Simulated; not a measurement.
## Property card for BiBrO

BiBrO:
```xyz
6
Lattice="3.9192 0.0000 0.0000 0.0000 3.9192 0.0000 0.0000 0.0000 8.2757" Properties=species:S:1:pos:R:3 pbc="T T T"
Bi     0.0000     1.9596     7.0298
Bi     1.9596     0.0000     1.2459
Br     1.9596     0.0000     5.4681
Br     0.0000     1.9596     2.8076
O      0.0000     0.0000     0.0000
O      1.9596     1.9596     0.0000
```

Space group P4/nmm (No. 129); conventional cell a = 3.919 Å, b = 3.919 Å, c = 8.276 Å, α = 90.00°, β = 90.00°, γ = 90.00°.

Method: the unnamed program at the r²SCAN+D4 level (PAW). Structure relaxed to zero pressure with the same functional. Other levels are named where they apply.

### Cell and energy

| Item | Value |
|---|---|
| Volume per atom | 21.19 Å³ |
| Density | 7.97 g/cm³ |
| Formation energy from the elements (no fitted shifts) | -1.26 eV/atom |

### Electronic structure

| Property | Value |
|---|---|
| Band gap | 2.58 eV (indirect) |
| Valence-band maximum | on the Z–R line, 79 % of the way from Z |
| Conduction-band minimum | at Z |
| Smallest direct gap on the standard path | 2.80 eV |
| Electron effective mass | 0.26, 0.26, 1.8 mₑ (principal values) |
| Electron effective mass with spin–orbit coupling | 0.32, 0.32, 19 mₑ (principal values) |
| Hole effective mass | 0.74, 0.74, 3.0 mₑ (principal values) |
| Hole effective mass with spin–orbit coupling | 0.75, 0.75, 3.2 mₑ (principal values) |
| HSE06 gap on the r²SCAN+D4 cell | 3.08 eV |
| Gap with spin–orbit coupling | 2.23 eV |

### Mechanics

| Property | Value |
|---|---|
| Bulk modulus (Birch–Murnaghan fit) | 26.1 GPa |
| Pressure derivative B′ | 13.0 |

### Charges

| Property | Value |
|---|---|
| Bader charges | Bi +1.88, Br -0.63, O -1.24 e |

Measured values beside these (the calculation is for a static lattice, so differences also hold thermal and zero-point effects unless the basis says static lattice):

```tsv
quantity	measured	r²SCAN+D4	basis and source
gap (eV)	2.76	2.58 (2.23 with spin–orbit coupling); HSE06 3.08	optical gap; temperature not stated; as given in Zhao Ran, Xinjiang Wang, Yuwei Li et al., npj Computational Materials (2018), arXiv:1808.07618
```

The first step of the workflow began from a Materials Project structure, measured or hypothetical; the Crystallography Open Database files this formula in space group No. 129, but the cells were not matched. Its standing as an ambient phase is unchecked. The r²SCAN+D4 relaxation kept the symmetry of its start; whether a distortion lowers the energy is not shown. The references are the lowest solids computed at this level, not always the standard phases (solids in place of the gases). Scalar-relativistic: spin–orbit coupling is off unless named, which matters more the heavier the elements.

Potentials: the later of the program's two PAW sets.
